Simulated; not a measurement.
# C3H4ClF: reading failed and doubtful runs

Aim: try 3 inputs for C3H4ClF as typed, read how each ends, and find what has to change.

Program: an electronic-structure code, Gaussian basis. Level of theory: the settings change from run to run. These are calculated values, not measurements.

### 1 The relaxed structure

The geometry comes from an earlier relaxation with PBE0-D4 in a triple-zeta def2 set; it is a stationary point, not always the lowest conformer.

SMILES `C=C(F)CCl`, 9 atoms, charge 0, spin multiplicity 1.

Atoms are counted from 1 here; the program's logs count them from 0.

Bond lengths: C1–C2 1.321 Å, C1–H6 1.082 Å, C1–H7 1.080 Å, C2–F3 1.339 Å, C2–C4 1.479 Å, C4–Cl5 1.788 Å, C4–H8 1.087 Å, C4–H9 1.090 Å. Angles: C2–C1–H6 121.0°, C2–C1–H7 119.9°, H6–C1–H7 119.1°, C1–C2–F3 120.6°, C1–C2–C4 126.6°, F3–C2–C4 112.8°, C2–C4–Cl5 111.6°, C2–C4–H8 110.4°, C2–C4–H9 110.7°, Cl5–C4–H8 107.7°, Cl5–C4–H9 106.5°, H8–C4–H9 109.8°.

### 2 Input 1

in.yaml reads:

```yaml
crystal:
  periodic: [false, false, false]
  atoms:
    - {symbol: C, position_ang: [-0.308413, 0.446861, 0.636786]}
    - {symbol: C, position_ang: [0.230416, 0.251120, 0.185405]}
    - {symbol: F, position_ang: [1.135721, 0.215450, 0.171946]}
    - {symbol: C, position_ang: [0.090610, -0.445073, -0.491948]}
    - {symbol: Cl, position_ang: [0.161002, -0.026692, -1.355083]}
    - {symbol: H, position_ang: [-0.224358, 1.038242, 1.439874]}
    - {symbol: H, position_ang: [-0.991236, 0.198890, 0.768237]}
    - {symbol: H, position_ang: [-0.384100, -0.749492, -0.436740]}
    - {symbol: H, position_ang: [0.468403, -1.005835, -0.456366]}
basis:
  gaussian: {orbitals: def2-mTZVP}
magnetization: {spin_polarized: true, initial_magnetization: 2}
hamiltonian: {xc: {name: BHLYP}, dispersion: d4}
```

Started as:

```
> dft run in.yaml --threads 2 --pin off --events-out ev --progress --plain --max-ram 4352MiB
```

The log of the run:

```text
Functional definition: BHLYP
  name "BHLYP"
  cite "Becke, J. Chem. Phys. 98, 1372 (1993) doi:10.1063/1.464304"
  cite "Becke, Phys. Rev. A 38, 3098 (1988) doi:10.1103/PhysRevA.38.3098"
  cite "Lee, Yang & Parr, Phys. Rev. B 37, 785 (1988) doi:10.1103/PhysRevB.37.785"
  parameter a = 0.5
  exchange = (1 - a)*b88_x + a*exact_x
  correlation = lyp_c
998 factors; integrals over basis functions are off by at most 6.0e-4 eV
mean field evaluation 1: about -18217.4707 eV, gradient 1.2e2 eV
mean field evaluation 2: about -18104.4241 eV, gradient 1.9e2 eV
mean field evaluation 4: about -18263.6802 eV, gradient 1.5e1 eV
mean field evaluation 8: about -18264.5921 eV, gradient 1.0e0 eV
mean field evaluation 16: about -18264.6387 eV, gradient 6.4e-2 eV
mean field evaluation 32: about -18264.6405 eV, gradient 4.2e-4 eV
a density is far from that of the atoms, so the factors are made again for it
1050 factors; integrals over basis functions are off by at most 3.3e-4 eV
mean field -18264.64060690 eV, -671.2131620854 hartree, gradient 2.0e-5 eV, S^2 2.003953; 0 other end points of the search recorded, 0 dependent functions left out
reference -18264.64076098 eV, -671.2131677480 hartree; 25, 23 occupied and 85, 87 virtual orbitals, 1050 factors
Total energy: -18264.86509345 eV, -671.2214118142 hartree
```

Wall time 32 s (2 threads of Intel Xeon at 2.50GHz, shared host).

What is wrong: It ended without an error, which proves nothing about the input. The geometry is squeezed well below its size. The shortest distance is 0.57 Å (C4–H8), against 1.08 Å in the relaxed molecule. It also asks for charge 0 and multiplicity 3, another species or state than the molecule above. Its coordinates are also moved off the relaxed structure. Its energy is no property of the relaxed molecule. Fix: use the relaxed coordinates, and set charge and spin to those of the species named.

### 3 Input 2

in.yaml reads:

```yaml
crystal:
  periodic: [false, false, false]
  atoms:
    - {symbol: C, position_ang: [-0.450103, 0.751385, 1.134214]}
    - {symbol: C, position_ang: [0.386609, 0.232747, 0.253661]}
    - {symbol: F, position_ang: [1.682101, 0.569225, 0.264744]}
    - {symbol: C, position_ang: [0.059844, -0.757673, -0.795219]}
    - {symbol: Cl, position_ang: [0.248055, -0.068913, -2.434285]}
    - {symbol: H, position_ang: [-0.106410, 1.452190, 1.883010]}
    - {symbol: H, position_ang: [-1.495493, 0.479356, 1.109970]}
    - {symbol: H, position_ang: [-0.969764, -1.091384, -0.693365]}
    - {symbol: H, position_ang: [0.733462, -1.613132, -0.739829]}
basis:
  gaussian: {orbitals: "6-31++G**"}
magnetization: {spin_polarized: true, initial_magnetization: 0}
hamiltonian: {xc: {name: HF}}
correlation: {method: mp2, frozen_orbitals: {C: 0}}
scf: {lower_state_search: off}
output: {forces: true}
```

The command is unchanged.

The log of the run:

```text
Functional definition: HF
  name "HF"
  cite "Fock, Z. Phys. 61, 126 (1930) doi:10.1007/BF01340294"
  parent pbe
  exchange = exact_x
  correlation = 0
these checks for a lower state are left out or cut short: starts, cluster_reference, orbital_swaps, neighbouring_geometries, increment
Error: "frozen_orbitals" has no count for F
```

It took 0.1 s on 2 threads of Intel Xeon at 2.50GHz, shared host.

What is wrong: Refused before any calculation. Frozen orbitals are typed for one element alone, and the program wants a count for each. Cure: leave frozen_orbitals out, or give every element a count that its core really has.

### 4 Input 3

in.yaml reads:

```yaml
crystal:
  periodic: [false, false, false]
  atoms:
    - {symbol: C, position_ang: [-0.450103, 0.751385, 1.134214]}
    - {symbol: C, position_ang: [0.386609, 0.232747, 0.253661]}
    - {symbol: F, position_ang: [1.682101, 0.569225, 0.264744]}
    - {symbol: C, position_ang: [0.059844, -0.757673, -0.795219]}
    - {symbol: Cl, position_ang: [0.248055, -0.068913, -2.434285]}
    - {symbol: H, position_ang: [-0.106410, 1.452190, 1.883010]}
    - {symbol: H, position_ang: [-1.495493, 0.479356, 1.109970]}
    - {symbol: H, position_ang: [-0.969764, -1.091384, -0.693365]}
    - {symbol: H, position_ang: [0.733462, -1.613132, -0.739829]}
basis:
  gaussian: {orbitals: def2-SVP}
hamiltonian: {xc: {name: PBE1PBE}, dispersion: rvv10, pseudopotentials: {relativity: none}}
```

Same command.

The log of the run:

```text
Error: YAML parse error: error: line 15 column 19: hamiltonian.xc: no functional is named "PBE1PBE"; the names, which are not case-sensitive, are SVWN5, SPW92, PBE, PBE0, PBEsol, revPBE, revPBE0, RPBE, rPW86-PBE, HSE06, wPBEh, LC-wPBE, HISS, HF, BLYP, B3LYP, B3LYP5, BHLYP, CAM-B3LYP, r2SCAN, r2SCANh, r2SCAN0, r2SCAN50, B97, wB97, wB97X, wB97X-V, B97M-V, wB97M-V, B2PLYP, B2GP-PLYP, PBE0-DH, PBE-QIDH
  --> <input>:15:19
   |
13 | basis:
14 |   gaussian: {orbitals: def2-SVP}
15 | hamiltonian: {xc: {name: PBE1PBE}, dispersion: rvv10, pseudopotentials: {relativity…
   |                   ^ hamiltonian.xc: no functional is named "PBE1PBE"; the names, which are not case-sensitive, are SVWN5, SPW92, PBE, PBE0, PBEsol, revPBE, revPBE0, RPBE, rPW86-PBE, HSE06, wPBEh, LC-wPBE, HISS, HF, BLYP, B3LYP, B3LYP5, BHLYP, CAM-B3LYP, r2SCAN, r2SCANh, r2SCAN0, r2SCAN50, B97, wB97, wB97X, wB97X-V, B97M-V, wB97M-V, B2PLYP, B2GP-PLYP, PBE0-DH, PBE-QIDH
```

It took 0.05 s on 2 threads of Intel Xeon at 2.50GHz, shared host.

**Diagnosis.** The program refused the input. The method's name isn't one that the program takes here. Fix: name a functional that the program knows.

### 5 Summary

```csv
input,level,ended,cause,time
1,BHLYP/def2-mTZVP,converged,the geometry is squeezed well below its size,32 s
2,MP2/6-31++G**,refused,"frozen orbitals are typed for one element alone, and the program wants a count for each",0.1 s
3,PBE1PBE/def2-SVP,refused,the method's name isn't one that the program takes here,0.05 s
```

In words: 1 converged, 2 refused. A refusal costs next to no computing time. The dangerous case is the input that converges on a wrong geometry, charge, spin, basis or grid: often only a look at the input shows it.
